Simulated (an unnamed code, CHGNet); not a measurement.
How well does each level of theory give the cohesive energy of bcc Cs?

Reference value: 0.81 eV/atom (measured, static lattice: zero-point vibration energy added; as tabulated in Mejia-Rodriguez and Trickey (2018), arXiv:1807.09216).

Q: What do CHGNet 0.3.0, PBE, PBE-D3(BJ), r²SCAN, HSE06 give, and how far is each from the reference?

A: 
```
level (code)           value (eV/atom)  cell (Å³/atom)  error (eV/atom)
---------------------  ---------------  --------------  ---------------
CHGNet 0.3.0 (CHGNet)             0.03          108.87            -0.78
PBE (unnamed code)                      0.71          116.96            -0.10
PBE-D3(BJ) (unnamed code)               0.80          110.16            -0.01
r²SCAN (unnamed code)                   0.68          123.41            -0.13
HSE06 (unnamed code)                    0.69          121.87            -0.12
```

Leaving aside CHGNet 0.3.0, which can be fitted to such values or carry a doubt: Of these levels PBE-D3(BJ) (-0.01 eV/atom) comes nearest. Farthest off: r²SCAN (-0.13 eV/atom), HSE06 (-0.12 eV/atom). Within 0.2 eV/atom: PBE, PBE-D3(BJ), r²SCAN, HSE06. The least costly first-principles kind among them: DFT without exact exchange (PBE, PBE-D3(BJ), r²SCAN).

Density-functional levels without +SOC have no spin–orbit coupling, which shifts binding energies of heavy elements. CHGNet 0.3.0: free atoms can lie outside what these potentials were trained on. CHGNet 0.3.0: the energies of CHGNet 0.3.0 hold corrections fitted to measured formation enthalpies. Each level is taken at its own relaxed cell. Cutoffs and k meshes differ between the levels. The unnamed code's density-functional and Hartree–Fock values are scalar-relativistic unless marked +SOC, with PAW data made under PBE.

Machine-learned potentials (CHGNet 0.3.0) are trained on DFT data, which may include these solids.

Differences are worked out from the printed values.

The unnamed code is a first-principles code.
